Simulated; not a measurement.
# Al3H+ (doublet): correlated methods under varied settings

Aim: run Al3H+ (doublet) at one geometry under a spread of methods and options, and see what each costs and gives.

Program: an electronic-structure code, Gaussian basis. Level of theory: the settings change from run to run. These are calculated values, not measurements.

23 further runs of the same task are left out: 10 that didn't finish, 13 set aside as unsound or not needed. Runs told in other sessions of the task aren't counted.

### 1 What is computed

The geometry is a PBE0/def2-TZVP stationary point (not a proven minimum) of the parent state, kept for this charge and spin.

4 atoms, charge 1, spin multiplicity 2.

Atoms are counted from 1 here; the program's logs count them from 0.

Bond lengths: Al1–Al2 2.593 Å, Al1–H4 1.950 Å, Al2–Al3 2.593 Å, Al2–H4 1.874 Å, Al3–H4 1.950 Å. Angles: Al2–Al1–H4 46.1°, Al1–Al2–Al3 97.1°, Al1–Al2–H4 48.5°, Al3–Al2–H4 48.5°, Al2–Al3–H4 46.1°, Al1–H4–Al2 85.4°, Al1–H4–Al3 170.8°, Al2–H4–Al3 85.4°.

### 2 BCCD on UHF/STO-3G

Contents of in.yaml:

```yaml
crystal:
  periodic: [false, false, false]
  atoms:
    - {symbol: Al, position_ang: [0.000000, 0.563450, 1.943331]}
    - {symbol: Al, position_ang: [0.000000, -1.153806, 0.000000]}
    - {symbol: Al, position_ang: [0.000000, 0.563450, -1.943331]}
    - {symbol: H, position_ang: [0.000000, 0.720211, 0.000000]}
basis:
  gaussian: {orbitals: STO-3G}
total_charge: 1
magnetization: {spin_polarized: true, initial_magnetization: 1}
correlation: {method: bccd, electrons: valence}
```

Launch:

```bash
> dft run in.yaml --threads 1 --pin off --events-out ev --progress --plain --max-ram 2393MiB
```

What it wrote:

```text
Functional definition: HF
  name "HF"
  cite "Fock, Z. Phys. 61, 126 (1930) doi:10.1007/BF01340294"
  parent pbe
  exchange = exact_x
  correlation = 0
291 factors; integrals over basis functions are off by at most 1.0e-4 eV
mean field evaluation 1: about -19520.0820 eV, gradient 6.2e0 eV
mean field evaluation 2: about -19520.1077 eV, gradient 6.2e0 eV
mean field evaluation 4: about -19520.6836 eV, gradient 1.0e0 eV
mean field evaluation 8: about -19520.7434 eV, gradient 1.2e-3 eV
mean field evaluation 16: about -19520.6632 eV, gradient 1.0e0 eV
mean field evaluation 32: about -19518.8394 eV, gradient 2.0e-1 eV
mean field evaluation 64: about -19518.8418 eV, gradient 4.4e-3 eV
mean field evaluation 96: about -19518.8418 eV, gradient 3.0e-4 eV
mean field -19520.74292675 eV, -717.3740709232 hartree, gradient 1.0e-6 eV, S^2 0.842559; 4 other end points of the search recorded, 0 dependent functions left out
determinant -19520.74292675 eV, -717.3740709232 hartree, with singles and doubles -19523.90223198 eV, -717.4901732490 hartree
determinant -19518.84181267 eV, -717.3042062696 hartree, with singles and doubles -19522.45071572 eV, -717.4368310105 hartree
determinant -19517.53746787 eV, -717.2562724823 hartree, with singles and doubles -19521.34917404 eV, -717.3963501002 hartree
15 core orbitals not correlated: weight in the atoms' cores, before any rotation towards them, 0.999 or more for the frozen orbitals, at most 0.001 for the correlated occupied ones
reference -19520.74292675 eV, -717.3740709232 hartree; 5, 4 occupied and 8, 9 virtual orbitals, 291 factors
second order -2.00606810 eV of doubles, -0.00000000 eV of singles
cycle   1  -3.16006084 eV  change   -7.6e-4 eV  update   6.6e-3
cycle   2  -3.15342411 eV  change    6.6e-3 eV  update   3.0e-3
cycle   3  -3.15092826 eV  change    2.5e-3 eV  update   1.5e-3
cycle   4  -3.15184154 eV  change   -9.1e-4 eV  update   6.5e-4
cycle   5  -3.15239832 eV  change   -5.6e-4 eV  update   2.2e-4
cycle   6  -3.15252670 eV  change   -1.3e-4 eV  update   7.8e-5
cycle   7  -3.15252402 eV  change    2.7e-6 eV  update   2.7e-5
cycle   8  -3.15251519 eV  change    8.8e-6 eV  update   1.1e-5
Total energy: -19523.89544194 eV, -717.4899237195 hartree
```

Run time: 1.2 s. Hardware: 1 thread of Arm Neoverse N1, shared host.

From the report: ⟨S²⟩ of the determinant 0.843 (pure doublet: 0.75); correlation -3.1525 eV; largest double amplitude 0.09.

### 3 CISD/aug-cc-pVDZ

Edit in.yaml of step 2 so:

```diff
@@ -8,5 +8,5 @@
 basis:
-  gaussian: {orbitals: STO-3G}
+  gaussian: {orbitals: aug-cc-pVDZ}
 total_charge: 1
-magnetization: {spin_polarized: true, initial_magnetization: 1}
-correlation: {method: bccd, electrons: valence}
+magnetization: {spin_polarized: false, initial_magnetization: 1}
+correlation: {active_space: {ras: {orbitals: [4, 1, 70], electrons: 9, max_holes: 2, max_particles: 2}, fixed_orbitals: true}}
```

The command is unchanged.

What it wrote:

```text
Functional definition: HF
  name "HF"
  cite "Fock, Z. Phys. 61, 126 (1930) doi:10.1007/BF01340294"
  parent pbe
  exchange = exact_x
  correlation = 0
902 factors; integrals over basis functions are off by at most 4.8e-4 eV
mean field evaluation 1: about -19754.8982 eV, gradient 1.5e1 eV
mean field evaluation 2: about -19754.8995 eV, gradient 1.5e1 eV
mean field evaluation 4: about -19756.1903 eV, gradient 8.1e-1 eV
mean field evaluation 8: about -19756.2004 eV, gradient 1.3e-3 eV
mean field evaluation 16: about -19756.2418 eV, gradient 1.8e-1 eV
mean field evaluation 32: about -19756.2004 eV, gradient 5.1e-7 eV
mean field evaluation 64: about -19756.2514 eV, gradient 9.7e-1 eV
mean field -19756.26038747 eV, -726.0291779652 hartree, gradient 2.3e-6 eV, S^2 0.750000; 8 other end points of the search recorded, 0 dependent functions left out
reference -19756.26038747 eV, -726.0291779652 hartree; 20, 19 occupied and 70, 71 virtual orbitals, 902 factors
state -19760.93346110 eV, -726.2009102536 hartree
Total energy: -19760.93346110 eV, -726.2009102536 hartree
```

Run time: 23 s. Hardware: 1 thread of Arm Neoverse N1, shared host.

From the report: 57,842 determinants.

### 4 CISD/STO-3G

Contents of in.yaml:

```yaml
crystal:
  periodic: [false, false, false]
  atoms:
    - {symbol: Al, position_ang: [0.000000, 0.563450, 1.943331]}
    - {symbol: Al, position_ang: [0.000000, -1.153806, 0.000000]}
    - {symbol: Al, position_ang: [0.000000, 0.563450, -1.943331]}
    - {symbol: H, position_ang: [0.000000, 0.720211, 0.000000]}
basis:
  gaussian: {orbitals: STO-3G}
total_charge: 1
magnetization: {spin_polarized: false, initial_magnetization: 1}
hamiltonian: {pseudopotentials: {relativity: none}}
correlation: {active_space: {ras: {orbitals: [4, 1, 8], electrons: 9, max_holes: 2, max_particles: 2}, fixed_orbitals: true}}
scf: {lower_state_search: off}
output: {forces: true}
```

Launched as before.

What it wrote:

```text
Functional definition: HF
  name "HF"
  cite "Fock, Z. Phys. 61, 126 (1930) doi:10.1007/BF01340294"
  parent pbe
  exchange = exact_x
  correlation = 0
these checks for a lower state are left out or cut short: starts, cluster_reference, orbital_swaps, neighbouring_geometries, increment
291 factors; integrals over basis functions are off by at most 1.0e-4 eV
mean field evaluation 1: about -19520.1003 eV, gradient 8.0e0 eV
mean field evaluation 2: about -19520.1261 eV, gradient 7.9e0 eV
mean field evaluation 4: about -19520.5184 eV, gradient 3.4e-1 eV
mean field evaluation 8: about -19520.5199 eV, gradient 1.9e-6 eV
mean field -19520.51990515 eV, -717.3658750307 hartree, gradient 8.0e-7 eV, S^2 0.750000; 0 other end points of the search recorded, 0 dependent functions left out
reference -19520.51990515 eV, -717.3658750307 hartree; 20, 19 occupied and 8, 9 virtual orbitals, 291 factors
state -19523.62151616 eV, -717.4798571328 hartree
the calculation of the forces begins
Total energy: -19523.62151616 eV, -717.4798571328 hartree
Atom 0 at     0.000000     0.563450     1.943331 Å, force    -0.000000    -0.312856    -0.165818 eV/Å
Atom 1 at     0.000000    -1.153806     0.000000 Å, force     0.000000     0.498231    -0.000000 eV/Å
Atom 2 at     0.000000     0.563450    -1.943331 Å, force    -0.000000    -0.312856     0.165818 eV/Å
Atom 3 at     0.000000     0.720211     0.000000 Å, force    -0.000000     0.127480    -0.000000 eV/Å
Dipole moment:     0.000000     0.062863     0.000000 e Å
Checks for a lower state left out: starts, cluster_reference, orbital_swaps, neighbouring_geometries, increment
```

It took 0.78 s on 1 thread of Arm Neoverse N1, shared host.

From the report: 739 determinants.

### 5 CCSD on UHF/STO-3G

Contents of in.yaml:

```yaml
crystal:
  periodic: [false, false, false]
  atoms:
    - {symbol: Al, position_ang: [0.000000, 0.563450, 1.943331]}
    - {symbol: Al, position_ang: [0.000000, -1.153806, 0.000000]}
    - {symbol: Al, position_ang: [0.000000, 0.563450, -1.943331]}
    - {symbol: H, position_ang: [0.000000, 0.720211, 0.000000]}
basis:
  gaussian: {orbitals: STO-3G}
total_charge: 1
magnetization: {spin_polarized: true, initial_magnetization: 1}
hamiltonian: {pseudopotentials: {relativity: scalar}}
correlation: {method: ccsd, electrons: valence}
```

The command is unchanged.

What it wrote:

```text
Functional definition: HF
  name "HF"
  cite "Fock, Z. Phys. 61, 126 (1930) doi:10.1007/BF01340294"
  parent pbe
  exchange = exact_x
  correlation = 0
291 factors; integrals over basis functions are off by at most 1.0e-4 eV
mean field evaluation 1: about -19547.5599 eV, gradient 6.2e0 eV
mean field evaluation 2: about -19547.5857 eV, gradient 6.2e0 eV
mean field evaluation 4: about -19548.1569 eV, gradient 1.0e0 eV
mean field evaluation 8: about -19548.2149 eV, gradient 1.1e-3 eV
mean field evaluation 16: about -19548.1367 eV, gradient 1.0e0 eV
mean field evaluation 32: about -19546.3149 eV, gradient 1.9e-1 eV
mean field evaluation 64: about -19546.3168 eV, gradient 4.2e-3 eV
mean field -19548.21450071 eV, -718.3836326455 hartree, gradient 1.2e-6 eV, S^2 0.839721; 4 other end points of the search recorded, 0 dependent functions left out
determinant -19548.21450071 eV, -718.3836326455 hartree, with singles and doubles -19551.36686025 eV, -718.4994797218 hartree
determinant -19546.31683872 eV, -718.3138948534 hartree, with singles and doubles -19549.91076223 eV, -718.4459691064 hartree
determinant -19545.01374492 eV, -718.2660070396 hartree, with singles and doubles -19548.80826455 eV, -718.4054530641 hartree
15 core orbitals not correlated: weight in the atoms' cores, before any rotation towards them, 0.999 or more for the frozen orbitals, at most 0.001 for the correlated occupied ones
reference -19548.21450071 eV, -718.3836326455 hartree; 5, 4 occupied and 8, 9 virtual orbitals, 291 factors
second order -2.00646828 eV of doubles, -0.00000000 eV of singles
cycle   1  -3.15162809 eV  change    7.3e-4 eV  update   9.2e-4
cycle   2  -3.15097433 eV  change    6.5e-4 eV  update   5.9e-4
cycle   3  -3.15097275 eV  change    1.6e-6 eV  update   2.2e-4
cycle   4  -3.15119748 eV  change   -2.2e-4 eV  update   1.2e-4
cycle   5  -3.15131910 eV  change   -1.2e-4 eV  update   3.3e-5
cycle   6  -3.15135126 eV  change   -3.2e-5 eV  update   1.2e-5
cycle   7  -3.15135753 eV  change   -6.3e-6 eV  update   5.9e-6
Total energy: -19551.36585824 eV, -718.4994428987 hartree
Relativity: scalar
```

It took 0.99 s on 1 thread of Arm Neoverse N1, shared host.

From the report: ⟨S²⟩ of the determinant 0.840 (pure doublet: 0.75); correlation -3.1514 eV; T1 0.027; largest double amplitude 0.09.

### 6 BCCD on UHF/cc-pVDZ

Edit in.yaml of step 5 so:

```diff
@@ -8,6 +8,7 @@
 basis:
-  gaussian: {orbitals: STO-3G}
+  gaussian: {orbitals: cc-pVDZ}
 total_charge: 1
 magnetization: {spin_polarized: true, initial_magnetization: 1}
-hamiltonian: {pseudopotentials: {relativity: scalar}}
-correlation: {method: ccsd, electrons: valence}
+correlation: {method: bccd, electrons: outside_noble_gas}
+scf: {lower_state_search: full}
+output: {forces: true}
```

Launched as before.

What it wrote:

```text
Functional definition: HF
  name "HF"
  cite "Fock, Z. Phys. 61, 126 (1930) doi:10.1007/BF01340294"
  parent pbe
  exchange = exact_x
  correlation = 0
588 factors; integrals over basis functions are off by at most 1.3e-3 eV
mean field evaluation 1: about -19755.4133 eV, gradient 8.1e0 eV
mean field evaluation 2: about -19755.4201 eV, gradient 8.1e0 eV
mean field evaluation 4: about -19756.1824 eV, gradient 7.3e-1 eV
mean field evaluation 8: about -19756.2080 eV, gradient 1.2e-2 eV
mean field evaluation 16: about -19756.2080 eV, gradient 8.6e-3 eV
mean field evaluation 32: about -19756.2402 eV, gradient 3.8e-1 eV
mean field evaluation 64: about -19756.2067 eV, gradient 9.2e-2 eV
mean field evaluation 96: about -19756.5430 eV, gradient 2.7e-1 eV
mean field evaluation 128: about -19704.0892 eV, gradient 1.2e2 eV
mean field evaluation 160: about -19756.5681 eV, gradient 9.2e-3 eV
mean field evaluation 192: about -19756.5681 eV, gradient 2.8e-6 eV
mean field evaluation 224: about -19755.2112 eV, gradient 2.4e-3 eV
mean field evaluation 256: about -19754.3177 eV, gradient 2.4e-3 eV
mean field evaluation 288: about -19753.8741 eV, gradient 1.6e-2 eV
mean field evaluation 320: about -19753.7871 eV, gradient 8.9e-2 eV
mean field evaluation 352: about -19753.3819 eV, gradient 2.7e0 eV
mean field evaluation 384: about -19754.1334 eV, gradient 5.0e-1 eV
mean field evaluation 416: about -19754.4067 eV, gradient 4.4e-3 eV
mean field evaluation 448: about -19753.8742 eV, gradient 1.0e-3 eV
mean field evaluation 480: about -19754.2601 eV, gradient 2.4e-1 eV
mean field evaluation 512: about -19754.1876 eV, gradient 2.1e0 eV
mean field evaluation 544: about -19753.7883 eV, gradient 7.5e-3 eV
mean field evaluation 576: about -19752.5213 eV, gradient 5.3e0 eV
mean field evaluation 608: about -19753.2864 eV, gradient 2.9e-1 eV
mean field evaluation 640: about -19754.3177 eV, gradient 3.2e-4 eV
mean field -19756.56807725 eV, -726.0404853561 hartree, gradient 2.1e-6 eV, S^2 0.985552; 26 other end points of the search recorded, 0 dependent functions left out
determinant -19756.56807725 eV, -726.0404853561 hartree, with singles and doubles -19761.37499009 eV, -726.2171361447 hartree
determinant -19756.20799865 eV, -726.0272527117 hartree, with singles and doubles -19761.44431470 eV, -726.2196837770 hartree
determinant -19755.21121637 eV, -725.9906216385 hartree, with singles and doubles -19759.68043748 eV, -726.1548624848 hartree
determinant -19754.40667494 eV, -725.9610552862 hartree, with singles and doubles -19759.72077275 eV, -726.1563447786 hartree
determinant -19754.31772919 eV, -725.9577865902 hartree, with singles and doubles -19759.29100730 eV, -726.1405511897 hartree
determinant -19754.27905244 eV, -725.9563652457 hartree, with singles and doubles -19758.86938791 eV, -726.1250569628 hartree
determinant -19754.27141046 eV, -725.9560844084 hartree, with singles and doubles -19759.32429008 eV, -726.1417743096 hartree
determinant -19754.14673337 eV, -725.9515026098 hartree, with singles and doubles -19759.00653712 eV, -726.1300971034 hartree
determinant -19753.93619806 eV, -725.9437655800 hartree, with singles and doubles -19758.75341338 eV, -726.1207949775 hartree
determinant -19753.87418941 eV, -725.9414868041 hartree, with singles and doubles -19759.42767219 eV, -726.1455735319 hartree
determinant -19753.78826938 eV, -725.9383293011 hartree, with singles and doubles -19759.08830721 eV, -726.1331020987 hartree
determinant -19753.78183189 eV, -725.9380927277 hartree, with singles and doubles -19758.99697200 eV, -726.1297455917 hartree
determinant -19756.56807725 eV, -726.0404853561 hartree, with singles and doubles -19761.37506890 eV, -726.2171390408 hartree
determinant -19756.20799865 eV, -726.0272527117 hartree, with singles and doubles -19761.44397257 eV, -726.2196712043 hartree
15 core orbitals not correlated: weight in the atoms' cores, before any rotation towards them, 1.000 or more for the frozen orbitals, at most 0.000 for the correlated occupied ones
reference -19756.20799865 eV, -726.0272527117 hartree; 5, 4 occupied and 39, 40 virtual orbitals, 588 factors
second order -4.17889093 eV of doubles, -0.00000000 eV of singles
cycle   1  -5.21892782 eV  change    1.7e-2 eV  update   1.0e-2
cycle   2  -5.21866080 eV  change    2.7e-4 eV  update   3.0e-3
cycle   3  -5.21588945 eV  change    2.8e-3 eV  update   1.9e-3
cycle   4  -5.21510930 eV  change    7.8e-4 eV  update   9.8e-4
cycle   5  -5.21523507 eV  change   -1.3e-4 eV  update   4.2e-4
cycle   6  -5.21529803 eV  change   -6.3e-5 eV  update   1.7e-4
cycle   7  -5.21531805 eV  change   -2.0e-5 eV  update   6.8e-5
cycle   8  -5.21532232 eV  change   -4.3e-6 eV  update   2.8e-5
cycle   9  -5.21532137 eV  change    9.6e-7 eV  update   1.2e-5
cycle  10  -5.21531815 eV  change    3.2e-6 eV  update   5.3e-6
cycle  11  -5.21531873 eV  change   -5.8e-7 eV  update   2.4e-6
cycle  12  -5.21531879 eV  change   -5.6e-8 eV  update   1.1e-6
the calculation of the forces begins
Total energy: -19761.42331744 eV, -726.2189121420 hartree
Atom 0 at     0.000000     0.563450     1.943331 Å, force    -0.000000     0.416156     0.391126 eV/Å
Atom 1 at     0.000000    -1.153806     0.000000 Å, force    -0.000000    -0.946401     0.000000 eV/Å
Atom 2 at     0.000000     0.563450    -1.943331 Å, force     0.000000     0.416156    -0.391126 eV/Å
Atom 3 at     0.000000     0.720211     0.000000 Å, force     0.000000     0.114090    -0.000000 eV/Å
Dipole moment:     0.000000     0.310973    -0.000000 e Å
```

It took 39 s on 1 thread of Arm Neoverse N1, shared host.

From the report: ⟨S²⟩ of the determinant 0.773 (pure doublet: 0.75); correlation -5.2153 eV; largest double amplitude 0.12.

### 7 CCSDT(Q) on UHF/6-31G

Edit in.yaml of step 6 so:

```diff
@@ -8,7 +8,7 @@
 basis:
-  gaussian: {orbitals: cc-pVDZ}
+  gaussian: {orbitals: 6-31G}
 total_charge: 1
 magnetization: {spin_polarized: true, initial_magnetization: 1}
-correlation: {method: bccd, electrons: outside_noble_gas}
-scf: {lower_state_search: full}
+correlation: {method: ccsdt_q, electrons: outside_noble_gas}
+scf: {lower_state_search: off}
 output: {forces: true}
```

The command is unchanged.

What it wrote:

```text
Functional definition: HF
  name "HF"
  cite "Fock, Z. Phys. 61, 126 (1930) doi:10.1007/BF01340294"
  parent pbe
  exchange = exact_x
  correlation = 0
these checks for a lower state are left out or cut short: starts, cluster_reference, orbital_swaps, neighbouring_geometries, increment
827 factors; integrals over basis functions are off by at most 1.8e-7 eV
mean field evaluation 1: about -19753.6492 eV, gradient 5.2e0 eV
mean field evaluation 2: about -19753.6581 eV, gradient 5.2e0 eV
mean field evaluation 4: about -19754.0322 eV, gradient 5.2e-1 eV
mean field evaluation 8: about -19754.0518 eV, gradient 2.6e-2 eV
mean field evaluation 16: about -19754.0518 eV, gradient 1.0e-2 eV
mean field evaluation 32: about -19754.0859 eV, gradient 3.4e-1 eV
mean field -19754.47203434 eV, -725.9634571998 hartree, gradient 1.8e-6 eV, S^2 0.931155; 2 other end points of the search recorded, 0 dependent functions left out
15 core orbitals not correlated: weight in the atoms' cores, before any rotation towards them, 1.000 or more for the frozen orbitals, at most 0.000 for the correlated occupied ones
reference -19754.47203434 eV, -725.9634571998 hartree; 5, 4 occupied and 21, 22 virtual orbitals, 827 factors
second order -2.18098606 eV of doubles, -0.00000000 eV of singles
cycle   1  -2.82081827 eV  change   -6.4e-1 eV  update   1.1e-1
cycle   2  -3.36354233 eV  change   -5.4e-1 eV  update   6.4e-2
cycle   3  -3.43429748 eV  change   -7.1e-2 eV  update   2.8e-2
cycle   4  -3.46284945 eV  change   -2.9e-2 eV  update   1.6e-2
cycle   5  -3.47637330 eV  change   -1.4e-2 eV  update   7.3e-3
cycle   6  -3.47521596 eV  change    1.2e-3 eV  update   3.8e-3
cycle   7  -3.47439503 eV  change    8.2e-4 eV  update   1.8e-3
cycle   8  -3.47655058 eV  change   -2.2e-3 eV  update   8.3e-4
cycle   9  -3.47665348 eV  change   -1.0e-4 eV  update   3.8e-4
cycle  10  -3.47628474 eV  change    3.7e-4 eV  update   1.8e-4
cycle  11  -3.47629912 eV  change   -1.4e-5 eV  update   9.9e-5
cycle  12  -3.47631888 eV  change   -2.0e-5 eV  update   6.0e-5
cycle  13  -3.47639810 eV  change   -7.9e-5 eV  update   2.9e-5
cycle  14  -3.47639987 eV  change   -1.8e-6 eV  update   1.5e-5
cycle  15  -3.47638466 eV  change    1.5e-5 eV  update   7.8e-6
cycle  16  -3.47638160 eV  change    3.1e-6 eV  update   3.3e-6
cycle  17  -3.47638108 eV  change    5.2e-7 eV  update   1.7e-6
cycle  18  -3.47638233 eV  change   -1.2e-6 eV  update   9.3e-7
cycle  19  -3.47638349 eV  change   -1.2e-6 eV  update   4.5e-7
cycle  20  -3.47638393 eV  change   -4.3e-7 eV  update   2.7e-7
cycle  21  -3.47638390 eV  change    2.4e-8 eV  update   1.7e-7
cycle  22  -3.47638382 eV  change    8.6e-8 eV  update   1.1e-7
cycle  23  -3.47638381 eV  change    1.0e-8 eV  update   7.2e-8
cycle  24  -3.47638381 eV  change   -3.6e-9 eV  update   4.8e-8
perturbative correction -0.00762060 eV, -0.0002800518 hartree
the calculation of the forces begins
Total energy: -19757.95603874 eV, -726.0914920002 hartree
Atom 0 at     0.000000     0.563450     1.943331 Å, force     0.000000     0.966118     1.817075 eV/Å
Atom 1 at     0.000000    -1.153806     0.000000 Å, force     0.000000    -2.129060    -0.000000 eV/Å
Atom 2 at     0.000000     0.563450    -1.943331 Å, force    -0.000000     0.966118    -1.817075 eV/Å
Atom 3 at     0.000000     0.720211     0.000000 Å, force    -0.000000     0.196824     0.000000 eV/Å
Dipole moment:    -0.000000    -0.000918     0.000000 e Å
Checks for a lower state left out: starts, cluster_reference, orbital_swaps, neighbouring_geometries, increment
```

Wall time 71 s (1 thread of Arm Neoverse N1, shared host); peak memory 0.43 GiB.

From the report: ⟨S²⟩ of the determinant 0.931 (pure doublet: 0.75); correlation -3.4840 eV; T1 0.046; largest double amplitude 0.10.

### 8 The runs in one table

| level | correlated | functions | energy (eV) | time |
| --- | --- | --- | --- | --- |
| BCCD on UHF/STO-3G | valence | 28 | -19523.8954 | 1.2 s |
| CISD/aug-cc-pVDZ | valence | 90 | -19760.9335 | 23 s |
| CISD/STO-3G | valence | 28 | -19523.6215 | 0.78 s |
| CCSD on UHF/STO-3G (relativity set) | valence | 28 | -19551.3659 | 0.99 s |
| BCCD on UHF/cc-pVDZ | outside noble gas | 59 | -19761.4233 | 39 s |
| CCSDT(Q) on UHF/6-31G | outside noble gas | 41 | -19757.9560 | 71 s |

### 9 What came out

| quantity | value |
| --- | --- |
| runs | 6 |
| quickest | CISD/STO-3G, 0.78 s |
| slowest | CCSDT(Q) on UHF/6-31G, 71 s |

Total energies in different bases, with other cores or another treatment of relativity can't be set against each other. CCSDT(Q) on UHF/6-31G took 91 times as long as CISD/STO-3G; the jobs differ in more than the method.
